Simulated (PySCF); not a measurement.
# N2H3 (hydrazinyl radical): UB2PLYP/STO-3G

Aim: the vertical ionisation energy of N2H3 (hydrazinyl radical) at UB2PLYP/STO-3G, from 2 runs. The job is set up through a Python script.

Program for the calculation: PySCF 2.14.0.

8 further runs of the same task are left out: 8 set aside as unsound or not needed.

## 1. The molecule

N2H3 has 5 atoms, charge 0, and is taken as a doublet. As SMILES, `[NH]N`. Geometry: relaxed at GFN2-xTB. This is one conformer, not always the lowest.

Bond lengths: N1–N2 1.335 Å, N1–H3 1.020 Å, N2–H4 1.011 Å, N2–H5 1.017 Å. Angles: N1–N2–H4 112.8°, N1–N2–H5 121.7°, N2–N1–H3 109.8°, H4–N2–H5 116.1°.

## 2. A single-point energy at UB2PLYP/STO-3G

The input, job.py:

```python
from pyscf import gto, dft, mp

molecule = gto.M(
    atom='''
N     -0.330645    -1.522137     0.845199
N     -0.238616     0.476154    -0.691413
H      1.420602    -1.869223     1.570532
H     -1.971117     1.091884    -1.206968
H      1.119757     1.823302    -0.517350
''',
    spin=1,
    max_memory=1860,
    verbose=4,
    unit='bohr',
    charge=0,
    basis='sto-3g',
)

calc0 = dft.UKS(molecule)
calc0.xc = '0.53*HF + 0.47*B88, 0.73*LYP'
calc0.conv_tol = 1e-10
calc0.grids.level = 5
calc0.kernel()
if not calc0.converged:
    calc0 = calc0.newton().run(calc0.mo_coeff, calc0.mo_occ)

pt = mp.MP2(calc0, frozen=2).run()
energy = calc0.e_tot + 0.27 * pt.e_corr
print('PT2 part  %.8f' % (0.27 * pt.e_corr))
print('E = %.10f Eh' % energy)
```

Launch:

```console
OMP_NUM_THREADS=1 python job.py
```

What it wrote:

```text
PySCF version 2.14.0

[INPUT] num. atoms = 5
[INPUT] num. electrons = 17
[INPUT] charge = 0
[INPUT] spin (= nelec alpha-beta = 2S) = 1
[INPUT] symmetry False subgroup None
[INPUT] Mole.unit = bohr
[INPUT] Symbol           X                Y                Z      unit          X                Y                Z       unit  Magmom
[INPUT]  1 N     -0.174969798905  -0.805480212298   0.447260049492 AA   -0.330645000000  -1.522137000000   0.845199000000 Bohr   0.0
[INPUT]  2 N     -0.126270149361   0.251969845688  -0.365880002934 AA   -0.238616000000   0.476154000000  -0.691413000000 Bohr   0.0
[INPUT]  3 H      0.751750204187  -0.989150213728   0.831089743421 AA    1.420602000000  -1.869223000000   1.570532000000 Bohr   0.0
[INPUT]  4 H     -1.043070196457   0.577800129768  -0.638699959910 AA   -1.971117000000   1.091884000000  -1.206968000000 Bohr   0.0
[INPUT]  5 H      0.592549886168   0.964849867025  -0.273769830069 AA    1.119757000000   1.823302000000  -0.517350000000 Bohr   0.0

nuclear repulsion = 36.7009261825925
number of shells = 9
number of NR pGTOs = 39
number of NR cGTOs = 13
basis = sto-3g
ecp = {}

******** <class 'pyscf.dft.uks.UKS'> ********
method = UKS
initial guess = minao
damping factor = 0
level_shift factor = 0
DIIS = <class 'pyscf.scf.diis.CDIIS'>
diis_start_cycle = 1
diis_space = 8
diis_damp = 0
SCF conv_tol = 1e-10
SCF conv_tol_grad = None
SCF max_cycles = 50
direct_scf = True
direct_scf_tol = 1e-13
number electrons alpha = 9  beta = 8
XC library pyscf.dft.libxc version 7.0.0
    S. Lehtola, C. Steigemann, M. J.T. Oliveira, and M. A.L. Marques.,  SoftwareX 7, 1–5 (2018)
XC functionals = 0.53*HF + 0.47*B88, 0.73*LYP
    A. D. Becke.,  Phys. Rev. A 38, 3098 (1988)
    C. Lee, W. Yang, and R. G. Parr.,  Phys. Rev. B 37, 785 (1988)
    B. Miehlich, A. Savin, H. Stoll, and H. Preuss.,  Chem. Phys. Lett. 157, 200 (1989)
radial grids:
    Treutler-Ahlrichs [JCP 102, 346 (1995); DOI:10.1063/1.469408] (M4) radial grids

becke partition: Becke, JCP 88, 2547 (1988); DOI:10.1063/1.454033
pruning grids: <function nwchem_prune>
grids dens level: 5
symmetrized grids: False
atomic radii adjust function: <function treutler_atomic_radii_adjust>
small_rho_cutoff = 0
Set gradient conv threshold to 1e-05
tot grids = 154848
init E= -109.714110449392
[... the frontier-level lines of each cycle are left out ...]


cycle= 1 E= -109.498064215139  delta_E= 0.216  |g|= 0.208  |ddm|= 2.02
cycle= 2 E= -109.527613217288  delta_E= -0.0295  |g|= 0.131  |ddm|= 0.471
cycle= 3 E= -109.537646704214  delta_E= -0.01  |g|= 0.0206  |ddm|= 0.174
cycle= 4 E= -109.538490493712  delta_E= -0.000844  |g|= 0.0138  |ddm|= 0.055
cycle= 5 E= -109.538799087897  delta_E= -0.000309  |g|= 0.00264  |ddm|= 0.0426
cycle= 6 E= -109.538818391918  delta_E= -1.93e-05  |g|= 0.000621  |ddm|= 0.0124
cycle= 7 E= -109.538819459657  delta_E= -1.07e-06  |g|= 0.00022  |ddm|= 0.00268
cycle= 8 E= -109.538819649273  delta_E= -1.9e-07  |g|= 5.46e-05  |ddm|= 0.00137
cycle= 9 E= -109.538819663565  delta_E= -1.43e-08  |g|= 1.94e-05  |ddm|= 0.000366
cycle= 10 E= -109.538819665366  delta_E= -1.8e-09  |g|= 3.21e-06  |ddm|= 0.000159
cycle= 11 E= -109.538819665398  delta_E= -3.22e-11  |g|= 1.12e-06  |ddm|= 1.76e-05
Extra cycle  E= -109.5388196654  delta_E= -1.93e-12  |g|= 5.38e-07  |ddm|= 3.2e-06
converged SCF energy = -109.5388196654  <S^2> = 0.75244947  2S+1 = 2.002448

******** <class 'pyscf.mp.ump2.UMP2'> ********
nocc = (np.int64(7), np.int64(6)), nmo = (11, 11)
frozen orbitals 2
E(UMP2) = -109.640989109882  E_corr = -0.102169444482531
E(SCS-UMP2) = -109.648304580279  E_corr = -0.109484914879377
E_corr(same-spin) = -0.015136636730377
E_corr(oppo-spin) = -0.0870328077521541
PT2 part  -0.02758575
E = -109.5664054154 Eh
```

Run time: 2.9 s. Hardware: 1 thread of Arm Neoverse V2, shared host; peak memory 0.18 GiB.

## 3. The singlet cation at the same level

The input, calc.py:

```python
from pyscf import gto, dft, mp

molecule = gto.Mole()
molecule.atom = '''
N     -0.174970    -0.805480     0.447260
N     -0.126270     0.251970    -0.365880
H      0.751750    -0.989150     0.831090
H     -1.043070     0.577800    -0.638700
H      0.592550     0.964850    -0.273770
'''
molecule.verbose = 3
molecule.charge = 1
molecule.basis = 'sto-3g'
molecule.max_memory = 1860
molecule.build()

ks = dft.RKS(molecule, xc='0.53*HF + 0.47*B88, 0.73*LYP')
ks.grids.level = 5
ks.conv_tol = 1e-10
ks.kernel()
if not ks.converged:
    ks = ks.newton().run(ks.mo_coeff, ks.mo_occ)

pt = mp.MP2(ks, frozen=2).run()
e_final = ks.e_tot + 0.27 * pt.e_corr
print('PT2 part  %.8f' % (0.27 * pt.e_corr))
print('Final energy', e_final)
```

Launch:

```console
OMP_NUM_THREADS=1 python calc.py
```

What it wrote:

```text
converged SCF energy = -109.299509055382
E(RMP2) = -109.483402195654  E_corr = -0.183893140272317
E(SCS-RMP2) = -109.493291020409  E_corr = -0.193781965027932
PT2 part  -0.04965115
Final energy -109.34916020325507
```

Run time: 1.8 s. Hardware: 1 thread of Arm Neoverse V2, shared host; peak memory 0.17 GiB.

## 4. Results

At UB2PLYP/STO-3G, 2 core orbitals frozen:

| quantity | value |
| --- | --- |
| doublet N2H3: total energy | -109.56641 Eh |
| doublet N2H3: dipole moment (SCF part) | 2.28 D |
| doublet N2H3: HOMO energy (SCF part's orbitals) (highest over α and β) | -4.37 eV |
| doublet N2H3: LUMO energy (SCF part's orbitals) (lowest over α and β) | 5.44 eV |
| doublet N2H3: ⟨S²⟩ | 0.752 |
| singlet cation: total energy | -109.34916 Eh |
| singlet cation: HOMO energy (SCF part's orbitals) | -18.29 eV |
| singlet cation: LUMO energy (SCF part's orbitals) | -8.46 eV |
| singlet cation: HOMO–LUMO gap (SCF part's orbitals) | 9.82 eV |
| vertical ionisation energy (to the singlet cation) | 5.912 eV |

What this shows: The vertical ionisation energy comes to 5.91 eV (136 kcal/mol). Only the singlet of the ionised species was computed; a triplet could lie lower. In a minimal basis such a difference can be off by several eV, whatever the method. Mulliken charges (doublet N2H3) run from -0.33 on N2 to +0.21 on H4.
